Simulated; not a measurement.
# H2Cl (doublet): B3LYP, r2SCANh, wB97X-V over a scan of the distance H1–H2 along a hydrogen transfer, cc-pVDZ

How well do these functionals follow the top wave-function level for H2Cl (doublet) over a scan of the distance H1–H2 along a hydrogen transfer?

Computed with an electronic-structure code, Gaussian basis. Level: cc-pVDZ, all electrons in the functionals.

To be run: B3LYP, r2SCANh, wB97X-V, at 0.693 Å; 0.745 Å; 0.790 Å; 0.835 Å; 0.880 Å; 0.926 Å; 0.971 Å; 1.016 Å; 1.061 Å.

**1. The system**

The geometry derives from fragments relaxed apart (PBE0/def2-TZVP) and kept rigid, so it is no stationary point. A hydrogen atom is moved between rigid fragments.

3 atoms, charge 0, spin multiplicity 2.

Atoms are counted from 1 here; the program's logs count them from 0.

Bond lengths: H1–H2 0.745 Å.

No dispersion term is added; wB97X-V holds VV10 nonlocal correlation. B3LYP takes the VWN-RPA correlation.

The geometry shown and the zero of energy belong to the point 0.745 Å. The yardstick, FCI, and other wave-function levels (R restricted, U unrestricted, valence and pair active spaces) come from earlier runs.

**2. B3LYP, 0.693 Å**

Contents of in.yaml:

```yaml
crystal:
  periodic: [false, false, false]
  atoms:
    - {symbol: H, position_ang: [0.000000, 0.000000, -1.034667]}
    - {symbol: H, position_ang: [0.000000, 0.000000, -0.341667]}
    - {symbol: Cl, position_ang: [0.000000, 0.000000, 1.376333]}
basis:
  gaussian: {orbitals: cc-pVDZ}
magnetization: {spin_polarized: true, initial_magnetization: 1}
hamiltonian: {xc: {name: B3LYP}}
```

Started as:

```
dft run in.yaml --threads 1 --pin off --events-out ev --progress --plain --max-ram 5632MiB --backend cpu
```

Log:

```text
Functional definition: B3LYP
  name "B3LYP"
  cite "Stephens, Devlin, Chabalowski & Frisch, J. Phys. Chem. 98, 11623 (1994) doi:10.1021/j100096a001"
  cite "Becke, Phys. Rev. A 38, 3098 (1988) doi:10.1103/PhysRevA.38.3098"
  cite "Lee, Yang & Parr, Phys. Rev. B 37, 785 (1988) doi:10.1103/PhysRevB.37.785"
  cite "Vosko, Wilk & Nusair, Can. J. Phys. 58, 1200 (1980) doi:10.1139/p80-159"
  parameter a0 = 0.2
  parameter ax = 0.72
  parameter ac = 0.81
  exchange = (1 - a0 - ax)*slater_x + ax*b88_x + a0*exact_x
  correlation = (1 - ac)*vwn_rpa_c + ac*lyp_c
280 factors; integrals over basis functions are off by at most 1.6e-3 eV
mean field evaluation 1: about -12552.9854 eV, gradient 4.5e0 eV
mean field evaluation 2: about -12553.1206 eV, gradient 1.7e0 eV
mean field evaluation 4: about -12553.1392 eV, gradient 5.7e-1 eV
mean field evaluation 8: about -12553.1945 eV, gradient 2.6e-2 eV
mean field evaluation 16: about -12553.1945 eV, gradient 6.6e-5 eV
mean field -12553.19451790 eV, -461.3213896721 hartree, gradient 1.3e-5 eV, S^2 0.753808; 1 other end points of the search recorded, 0 dependent functions left out
reference -12553.19466117 eV, -461.3213949372 hartree; 10, 9 occupied and 18, 19 virtual orbitals, 280 factors
Total energy: -12553.19466117 eV, -461.3213949372 hartree
```

Wall time 0.46 s (1 thread of AMD EPYC 7R13, shared host).

From the report: ⟨S²⟩ of the determinant 0.754 (pure doublet: 0.75).

**3. B3LYP, 0.745 Å**

Contents of in.yaml:

```yaml
crystal:
  periodic: [false, false, false]
  atoms:
    - {symbol: H, position_ang: [0.000000, 0.000000, -1.052000]}
    - {symbol: H, position_ang: [0.000000, 0.000000, -0.307000]}
    - {symbol: Cl, position_ang: [0.000000, 0.000000, 1.359000]}
basis:
  gaussian: {orbitals: cc-pVDZ}
magnetization: {spin_polarized: true, initial_magnetization: 1}
hamiltonian: {xc: {name: B3LYP}}
```

The command is unchanged.

Log (excerpt; [...] marks lines left out):

```text
Functional definition: B3LYP
  name "B3LYP"
  cite "Stephens, Devlin, Chabalowski & Frisch, J. Phys. Chem. 98, 11623 (1994) doi:10.1021/j100096a001"
  cite "Becke, Phys. Rev. A 38, 3098 (1988) doi:10.1103/PhysRevA.38.3098"
  cite "Lee, Yang & Parr, Phys. Rev. B 37, 785 (1988) doi:10.1103/PhysRevB.37.785"
  cite "Vosko, Wilk & Nusair, Can. J. Phys. 58, 1200 (1980) doi:10.1139/p80-159"
[...]
280 factors; integrals over basis functions are off by at most 1.5e-3 eV
[...]
mean field -12553.32607001 eV, -461.3262241229 hartree, gradient 2.2e-5 eV, S^2 0.754712; 1 other end points of the search recorded, 0 dependent functions left out
reference -12553.32621317 eV, -461.3262293839 hartree; 10, 9 occupied and 18, 19 virtual orbitals, 280 factors
Total energy: -12553.32621317 eV, -461.3262293839 hartree
```

Run time: 0.49 s. Hardware: 1 thread of AMD EPYC 7R13, shared host.

From the report: ⟨S²⟩ of the determinant 0.755 (pure doublet: 0.75).

**4. B3LYP, 0.790 Å**

Contents of in.yaml:

```yaml
crystal:
  periodic: [false, false, false]
  atoms:
    - {symbol: H, position_ang: [0.000000, 0.000000, -1.067000]}
    - {symbol: H, position_ang: [0.000000, 0.000000, -0.277000]}
    - {symbol: Cl, position_ang: [0.000000, 0.000000, 1.344000]}
basis:
  gaussian: {orbitals: cc-pVDZ}
magnetization: {spin_polarized: true, initial_magnetization: 1}
hamiltonian: {xc: {name: B3LYP}}
```

The command is unchanged.

Log (excerpt; [...] marks lines left out):

```text
Functional definition: B3LYP
  name "B3LYP"
  cite "Stephens, Devlin, Chabalowski & Frisch, J. Phys. Chem. 98, 11623 (1994) doi:10.1021/j100096a001"
  cite "Becke, Phys. Rev. A 38, 3098 (1988) doi:10.1103/PhysRevA.38.3098"
  cite "Lee, Yang & Parr, Phys. Rev. B 37, 785 (1988) doi:10.1103/PhysRevB.37.785"
  cite "Vosko, Wilk & Nusair, Can. J. Phys. 58, 1200 (1980) doi:10.1139/p80-159"
[...]
280 factors; integrals over basis functions are off by at most 1.5e-3 eV
[...]
mean field -12553.37210830 eV, -461.3279159989 hartree, gradient 1.8e-5 eV, S^2 0.755607; 1 other end points of the search recorded, 0 dependent functions left out
reference -12553.37225195 eV, -461.3279212780 hartree; 10, 9 occupied and 18, 19 virtual orbitals, 280 factors
Total energy: -12553.37225195 eV, -461.3279212780 hartree
```

Run time: 0.52 s. Hardware: 1 thread of AMD EPYC 7R13, shared host.

From the report: ⟨S²⟩ of the determinant 0.756 (pure doublet: 0.75).

From 0.745 Å: -46.0 meV.

**5. B3LYP, 0.835 Å**

Contents of in.yaml:

```yaml
crystal:
  periodic: [false, false, false]
  atoms:
    - {symbol: H, position_ang: [0.000000, 0.000000, -1.082000]}
    - {symbol: H, position_ang: [0.000000, 0.000000, -0.247000]}
    - {symbol: Cl, position_ang: [0.000000, 0.000000, 1.329000]}
basis:
  gaussian: {orbitals: cc-pVDZ}
magnetization: {spin_polarized: true, initial_magnetization: 1}
hamiltonian: {xc: {name: B3LYP}}
```

The command is unchanged.

Log (excerpt; [...] marks lines left out):

```text
Functional definition: B3LYP
  name "B3LYP"
  cite "Stephens, Devlin, Chabalowski & Frisch, J. Phys. Chem. 98, 11623 (1994) doi:10.1021/j100096a001"
  cite "Becke, Phys. Rev. A 38, 3098 (1988) doi:10.1103/PhysRevA.38.3098"
  cite "Lee, Yang & Parr, Phys. Rev. B 37, 785 (1988) doi:10.1103/PhysRevB.37.785"
  cite "Vosko, Wilk & Nusair, Can. J. Phys. 58, 1200 (1980) doi:10.1139/p80-159"
[...]
280 factors; integrals over basis functions are off by at most 1.3e-3 eV
[...]
mean field -12553.37944535 eV, -461.3281856303 hartree, gradient 1.9e-5 eV, S^2 0.756468; 1 other end points of the search recorded, 0 dependent functions left out
reference -12553.37959012 eV, -461.3281909507 hartree; 10, 9 occupied and 18, 19 virtual orbitals, 280 factors
Total energy: -12553.37959012 eV, -461.3281909507 hartree
```

Wall time 0.49 s (1 thread of AMD EPYC 7R13, shared host).

From the report: ⟨S²⟩ of the determinant 0.756 (pure doublet: 0.75).

From 0.745 Å: -53.4 meV.

**6. B3LYP, 0.880 Å**

Contents of in.yaml:

```yaml
crystal:
  periodic: [false, false, false]
  atoms:
    - {symbol: H, position_ang: [0.000000, 0.000000, -1.097000]}
    - {symbol: H, position_ang: [0.000000, 0.000000, -0.217000]}
    - {symbol: Cl, position_ang: [0.000000, 0.000000, 1.314000]}
basis:
  gaussian: {orbitals: cc-pVDZ}
magnetization: {spin_polarized: true, initial_magnetization: 1}
hamiltonian: {xc: {name: B3LYP}}
```

The command is unchanged.

Log (excerpt; [...] marks lines left out):

```text
Functional definition: B3LYP
  name "B3LYP"
  cite "Stephens, Devlin, Chabalowski & Frisch, J. Phys. Chem. 98, 11623 (1994) doi:10.1021/j100096a001"
  cite "Becke, Phys. Rev. A 38, 3098 (1988) doi:10.1103/PhysRevA.38.3098"
  cite "Lee, Yang & Parr, Phys. Rev. B 37, 785 (1988) doi:10.1103/PhysRevB.37.785"
  cite "Vosko, Wilk & Nusair, Can. J. Phys. 58, 1200 (1980) doi:10.1139/p80-159"
[...]
280 factors; integrals over basis functions are off by at most 1.5e-3 eV
[...]
mean field -12553.36520841 eV, -461.3276624327 hartree, gradient 1.8e-5 eV, S^2 0.757099; 1 other end points of the search recorded, 0 dependent functions left out
reference -12553.36535493 eV, -461.3276678172 hartree; 10, 9 occupied and 18, 19 virtual orbitals, 280 factors
Total energy: -12553.36535493 eV, -461.3276678172 hartree
```

Run time: 0.45 s. Hardware: 1 thread of AMD EPYC 7R13, shared host.

From the report: ⟨S²⟩ of the determinant 0.757 (pure doublet: 0.75).

From 0.745 Å: -39.1 meV.

**7. B3LYP, 0.926 Å**

Contents of in.yaml:

```yaml
crystal:
  periodic: [false, false, false]
  atoms:
    - {symbol: H, position_ang: [0.000000, 0.000000, -1.112333]}
    - {symbol: H, position_ang: [0.000000, 0.000000, -0.186333]}
    - {symbol: Cl, position_ang: [0.000000, 0.000000, 1.298667]}
basis:
  gaussian: {orbitals: cc-pVDZ}
magnetization: {spin_polarized: true, initial_magnetization: 1}
hamiltonian: {xc: {name: B3LYP}}
```

Same command.

Log (excerpt; [...] marks lines left out):

```text
Functional definition: B3LYP
  name "B3LYP"
  cite "Stephens, Devlin, Chabalowski & Frisch, J. Phys. Chem. 98, 11623 (1994) doi:10.1021/j100096a001"
  cite "Becke, Phys. Rev. A 38, 3098 (1988) doi:10.1103/PhysRevA.38.3098"
  cite "Lee, Yang & Parr, Phys. Rev. B 37, 785 (1988) doi:10.1103/PhysRevB.37.785"
  cite "Vosko, Wilk & Nusair, Can. J. Phys. 58, 1200 (1980) doi:10.1139/p80-159"
[...]
282 factors; integrals over basis functions are off by at most 1.0e-3 eV
[...]
mean field -12553.34050984 eV, -461.3267547767 hartree, gradient 1.7e-5 eV, S^2 0.757312; 0 other end points of the search recorded, 0 dependent functions left out
reference -12553.34065866 eV, -461.3267602457 hartree; 10, 9 occupied and 18, 19 virtual orbitals, 282 factors
Total energy: -12553.34065866 eV, -461.3267602457 hartree
```

It took 0.55 s on 1 thread of AMD EPYC 7R13, shared host.

From the report: ⟨S²⟩ of the determinant 0.757 (pure doublet: 0.75).

From 0.745 Å: -14.4 meV.

**8. B3LYP, 0.971 Å**

Contents of in.yaml:

```yaml
crystal:
  periodic: [false, false, false]
  atoms:
    - {symbol: H, position_ang: [0.000000, 0.000000, -1.127333]}
    - {symbol: H, position_ang: [0.000000, 0.000000, -0.156333]}
    - {symbol: Cl, position_ang: [0.000000, 0.000000, 1.283667]}
basis:
  gaussian: {orbitals: cc-pVDZ}
magnetization: {spin_polarized: true, initial_magnetization: 1}
hamiltonian: {xc: {name: B3LYP}}
```

The command is unchanged.

Log (excerpt; [...] marks lines left out):

```text
Functional definition: B3LYP
  name "B3LYP"
  cite "Stephens, Devlin, Chabalowski & Frisch, J. Phys. Chem. 98, 11623 (1994) doi:10.1021/j100096a001"
  cite "Becke, Phys. Rev. A 38, 3098 (1988) doi:10.1103/PhysRevA.38.3098"
  cite "Lee, Yang & Parr, Phys. Rev. B 37, 785 (1988) doi:10.1103/PhysRevB.37.785"
  cite "Vosko, Wilk & Nusair, Can. J. Phys. 58, 1200 (1980) doi:10.1139/p80-159"
[...]
282 factors; integrals over basis functions are off by at most 1.1e-3 eV
[...]
mean field -12553.31256298 eV, -461.3257277485 hartree, gradient 1.7e-5 eV, S^2 0.757006; 0 other end points of the search recorded, 0 dependent functions left out
reference -12553.31271434 eV, -461.3257333111 hartree; 10, 9 occupied and 18, 19 virtual orbitals, 282 factors
Total energy: -12553.31271434 eV, -461.3257333111 hartree
```

Run time: 0.43 s. Hardware: 1 thread of AMD EPYC 7R13, shared host.

From the report: ⟨S²⟩ of the determinant 0.757 (pure doublet: 0.75).

From 0.745 Å: +13.5 meV.

**9. B3LYP, 1.016 Å**

Contents of in.yaml:

```yaml
crystal:
  periodic: [false, false, false]
  atoms:
    - {symbol: H, position_ang: [0.000000, 0.000000, -1.142333]}
    - {symbol: H, position_ang: [0.000000, 0.000000, -0.126333]}
    - {symbol: Cl, position_ang: [0.000000, 0.000000, 1.268667]}
basis:
  gaussian: {orbitals: cc-pVDZ}
magnetization: {spin_polarized: true, initial_magnetization: 1}
hamiltonian: {xc: {name: B3LYP}}
```

The command is unchanged.

Log (excerpt; [...] marks lines left out):

```text
Functional definition: B3LYP
  name "B3LYP"
  cite "Stephens, Devlin, Chabalowski & Frisch, J. Phys. Chem. 98, 11623 (1994) doi:10.1021/j100096a001"
  cite "Becke, Phys. Rev. A 38, 3098 (1988) doi:10.1103/PhysRevA.38.3098"
  cite "Lee, Yang & Parr, Phys. Rev. B 37, 785 (1988) doi:10.1103/PhysRevB.37.785"
  cite "Vosko, Wilk & Nusair, Can. J. Phys. 58, 1200 (1980) doi:10.1139/p80-159"
[...]
282 factors; integrals over basis functions are off by at most 1.3e-3 eV
[...]
mean field -12553.28107769 eV, -461.3245706855 hartree, gradient 1.6e-5 eV, S^2 0.756252; 0 other end points of the search recorded, 0 dependent functions left out
reference -12553.28123166 eV, -461.3245763440 hartree; 10, 9 occupied and 18, 19 virtual orbitals, 282 factors
Total energy: -12553.28123166 eV, -461.3245763440 hartree
```

Run time: 0.46 s. Hardware: 1 thread of AMD EPYC 7R13, shared host.

From the report: ⟨S²⟩ of the determinant 0.756 (pure doublet: 0.75).

From 0.745 Å: +45.0 meV.

**10. B3LYP, 1.061 Å**

Contents of in.yaml:

```yaml
crystal:
  periodic: [false, false, false]
  atoms:
    - {symbol: H, position_ang: [0.000000, 0.000000, -1.157333]}
    - {symbol: H, position_ang: [0.000000, 0.000000, -0.096333]}
    - {symbol: Cl, position_ang: [0.000000, 0.000000, 1.253667]}
basis:
  gaussian: {orbitals: cc-pVDZ}
magnetization: {spin_polarized: true, initial_magnetization: 1}
hamiltonian: {xc: {name: B3LYP}}
```

Same command.

Log (excerpt; [...] marks lines left out):

```text
Functional definition: B3LYP
  name "B3LYP"
  cite "Stephens, Devlin, Chabalowski & Frisch, J. Phys. Chem. 98, 11623 (1994) doi:10.1021/j100096a001"
  cite "Becke, Phys. Rev. A 38, 3098 (1988) doi:10.1103/PhysRevA.38.3098"
  cite "Lee, Yang & Parr, Phys. Rev. B 37, 785 (1988) doi:10.1103/PhysRevB.37.785"
  cite "Vosko, Wilk & Nusair, Can. J. Phys. 58, 1200 (1980) doi:10.1139/p80-159"
[...]
284 factors; integrals over basis functions are off by at most 7.6e-4 eV
[...]
mean field -12553.24053477 eV, -461.3230807606 hartree, gradient 1.1e-5 eV, S^2 0.755230; 0 other end points of the search recorded, 0 dependent functions left out
reference -12553.24069123 eV, -461.3230865106 hartree; 10, 9 occupied and 18, 19 virtual orbitals, 284 factors
Total energy: -12553.24069123 eV, -461.3230865106 hartree
```

Run time: 0.4 s. Hardware: 1 thread of AMD EPYC 7R13, shared host.

From the report: ⟨S²⟩ of the determinant 0.755 (pure doublet: 0.75).

From 0.745 Å: +85.5 meV.

**11. r2SCANh, 0.693 Å**

Contents of in.yaml:

```yaml
crystal:
  periodic: [false, false, false]
  atoms:
    - {symbol: H, position_ang: [0.000000, 0.000000, -1.034667]}
    - {symbol: H, position_ang: [0.000000, 0.000000, -0.341667]}
    - {symbol: Cl, position_ang: [0.000000, 0.000000, 1.376333]}
basis:
  gaussian: {orbitals: cc-pVDZ}
magnetization: {spin_polarized: true, initial_magnetization: 1}
hamiltonian: {xc: {name: r2SCANh}}
```

Launched as before.

Log (excerpt; [...] marks lines left out):

```text
Functional definition: r2SCANh
  name "r2SCANh"
  cite "Bursch, Neugebauer, Ehlert & Grimme, J. Chem. Phys. 156, 134105 (2022) doi:10.1063/5.0086040"
  cite "Furness, Kaplan, Ning, Perdew & Sun, J. Phys. Chem. Lett. 11, 8208 (2020) doi:10.1021/acs.jpclett.0c02405"
  cite "Furness, Kaplan, Ning, Perdew & Sun, J. Phys. Chem. Lett. 11, 9248 (2020) doi:10.1021/acs.jpclett.0c03077"
  parent r2scan
[...]
280 factors; integrals over basis functions are off by at most 1.6e-3 eV
[...]
mean field -12551.70587513 eV, -461.2666830592 hartree, gradient 3.0e-5 eV, S^2 0.756000; 1 other end points of the search recorded, 0 dependent functions left out
reference -12551.70588059 eV, -461.2666832599 hartree; 10, 9 occupied and 18, 19 virtual orbitals, 280 factors
Total energy: -12551.70588059 eV, -461.2666832599 hartree
```

Run time: 0.82 s. Hardware: 1 thread of AMD EPYC 7R13, shared host.

From the report: ⟨S²⟩ of the determinant 0.756 (pure doublet: 0.75).

**12. r2SCANh, 0.745 Å**

Contents of in.yaml:

```yaml
crystal:
  periodic: [false, false, false]
  atoms:
    - {symbol: H, position_ang: [0.000000, 0.000000, -1.052000]}
    - {symbol: H, position_ang: [0.000000, 0.000000, -0.307000]}
    - {symbol: Cl, position_ang: [0.000000, 0.000000, 1.359000]}
basis:
  gaussian: {orbitals: cc-pVDZ}
magnetization: {spin_polarized: true, initial_magnetization: 1}
hamiltonian: {xc: {name: r2SCANh}}
```

Launched as before.

Log (excerpt; [...] marks lines left out):

```text
Functional definition: r2SCANh
  name "r2SCANh"
  cite "Bursch, Neugebauer, Ehlert & Grimme, J. Chem. Phys. 156, 134105 (2022) doi:10.1063/5.0086040"
  cite "Furness, Kaplan, Ning, Perdew & Sun, J. Phys. Chem. Lett. 11, 8208 (2020) doi:10.1021/acs.jpclett.0c02405"
  cite "Furness, Kaplan, Ning, Perdew & Sun, J. Phys. Chem. Lett. 11, 9248 (2020) doi:10.1021/acs.jpclett.0c03077"
  parent r2scan
[...]
280 factors; integrals over basis functions are off by at most 1.5e-3 eV
[...]
mean field -12551.84568187 eV, -461.2718208622 hartree, gradient 1.4e-5 eV, S^2 0.757181; 1 other end points of the search recorded, 0 dependent functions left out
reference -12551.84568733 eV, -461.2718210628 hartree; 10, 9 occupied and 18, 19 virtual orbitals, 280 factors
Total energy: -12551.84568733 eV, -461.2718210628 hartree
```

Wall time 0.77 s (1 thread of AMD EPYC 7R13, shared host).

From the report: ⟨S²⟩ of the determinant 0.757 (pure doublet: 0.75).

**13. r2SCANh, 0.790 Å**

Contents of in.yaml:

```yaml
crystal:
  periodic: [false, false, false]
  atoms:
    - {symbol: H, position_ang: [0.000000, 0.000000, -1.067000]}
    - {symbol: H, position_ang: [0.000000, 0.000000, -0.277000]}
    - {symbol: Cl, position_ang: [0.000000, 0.000000, 1.344000]}
basis:
  gaussian: {orbitals: cc-pVDZ}
magnetization: {spin_polarized: true, initial_magnetization: 1}
hamiltonian: {xc: {name: r2SCANh}}
```

Launched as before.

Log (excerpt; [...] marks lines left out):

```text
Functional definition: r2SCANh
  name "r2SCANh"
  cite "Bursch, Neugebauer, Ehlert & Grimme, J. Chem. Phys. 156, 134105 (2022) doi:10.1063/5.0086040"
  cite "Furness, Kaplan, Ning, Perdew & Sun, J. Phys. Chem. Lett. 11, 8208 (2020) doi:10.1021/acs.jpclett.0c02405"
  cite "Furness, Kaplan, Ning, Perdew & Sun, J. Phys. Chem. Lett. 11, 9248 (2020) doi:10.1021/acs.jpclett.0c03077"
  parent r2scan
[...]
280 factors; integrals over basis functions are off by at most 1.5e-3 eV
[...]
mean field -12551.90201240 eV, -461.2738909709 hartree, gradient 1.8e-5 eV, S^2 0.758290; 1 other end points of the search recorded, 0 dependent functions left out
reference -12551.90201786 eV, -461.2738911715 hartree; 10, 9 occupied and 18, 19 virtual orbitals, 280 factors
Total energy: -12551.90201786 eV, -461.2738911715 hartree
```

Wall time 1.2 s (1 thread of AMD EPYC 7R13, shared host).

From the report: ⟨S²⟩ of the determinant 0.758 (pure doublet: 0.75).

From 0.745 Å: -56.3 meV.

**14. r2SCANh, 0.835 Å**

Contents of in.yaml:

```yaml
crystal:
  periodic: [false, false, false]
  atoms:
    - {symbol: H, position_ang: [0.000000, 0.000000, -1.082000]}
    - {symbol: H, position_ang: [0.000000, 0.000000, -0.247000]}
    - {symbol: Cl, position_ang: [0.000000, 0.000000, 1.329000]}
basis:
  gaussian: {orbitals: cc-pVDZ}
magnetization: {spin_polarized: true, initial_magnetization: 1}
hamiltonian: {xc: {name: r2SCANh}}
```

The command is unchanged.

Log (excerpt; [...] marks lines left out):

```text
Functional definition: r2SCANh
  name "r2SCANh"
  cite "Bursch, Neugebauer, Ehlert & Grimme, J. Chem. Phys. 156, 134105 (2022) doi:10.1063/5.0086040"
  cite "Furness, Kaplan, Ning, Perdew & Sun, J. Phys. Chem. Lett. 11, 8208 (2020) doi:10.1021/acs.jpclett.0c02405"
  cite "Furness, Kaplan, Ning, Perdew & Sun, J. Phys. Chem. Lett. 11, 9248 (2020) doi:10.1021/acs.jpclett.0c03077"
  parent r2scan
[...]
280 factors; integrals over basis functions are off by at most 1.3e-3 eV
[...]
mean field -12551.92329937 eV, -461.2746732528 hartree, gradient 2.0e-5 eV, S^2 0.759278; 1 other end points of the search recorded, 0 dependent functions left out
reference -12551.92330485 eV, -461.2746734542 hartree; 10, 9 occupied and 18, 19 virtual orbitals, 280 factors
Total energy: -12551.92330485 eV, -461.2746734542 hartree
```

It took 0.76 s on 1 thread of AMD EPYC 7R13, shared host.

From the report: ⟨S²⟩ of the determinant 0.759 (pure doublet: 0.75).

From 0.745 Å: -77.6 meV.

**15. r2SCANh, 0.880 Å**

Contents of in.yaml:

```yaml
crystal:
  periodic: [false, false, false]
  atoms:
    - {symbol: H, position_ang: [0.000000, 0.000000, -1.097000]}
    - {symbol: H, position_ang: [0.000000, 0.000000, -0.217000]}
    - {symbol: Cl, position_ang: [0.000000, 0.000000, 1.314000]}
basis:
  gaussian: {orbitals: cc-pVDZ}
magnetization: {spin_polarized: true, initial_magnetization: 1}
hamiltonian: {xc: {name: r2SCANh}}
```

Launched as before.

Log (excerpt; [...] marks lines left out):

```text
Functional definition: r2SCANh
  name "r2SCANh"
  cite "Bursch, Neugebauer, Ehlert & Grimme, J. Chem. Phys. 156, 134105 (2022) doi:10.1063/5.0086040"
  cite "Furness, Kaplan, Ning, Perdew & Sun, J. Phys. Chem. Lett. 11, 8208 (2020) doi:10.1021/acs.jpclett.0c02405"
  cite "Furness, Kaplan, Ning, Perdew & Sun, J. Phys. Chem. Lett. 11, 9248 (2020) doi:10.1021/acs.jpclett.0c03077"
  parent r2scan
[...]
280 factors; integrals over basis functions are off by at most 1.5e-3 eV
[...]
mean field -12551.92715894 eV, -461.2748150892 hartree, gradient 1.7e-5 eV, S^2 0.759864; 0 other end points of the search recorded, 0 dependent functions left out
reference -12551.92716447 eV, -461.2748152924 hartree; 10, 9 occupied and 18, 19 virtual orbitals, 280 factors
Total energy: -12551.92716447 eV, -461.2748152924 hartree
```

Wall time 0.76 s (1 thread of AMD EPYC 7R13, shared host).

From the report: ⟨S²⟩ of the determinant 0.760 (pure doublet: 0.75).

From 0.745 Å: -81.5 meV.

(Part 1 of 2 ends here.)
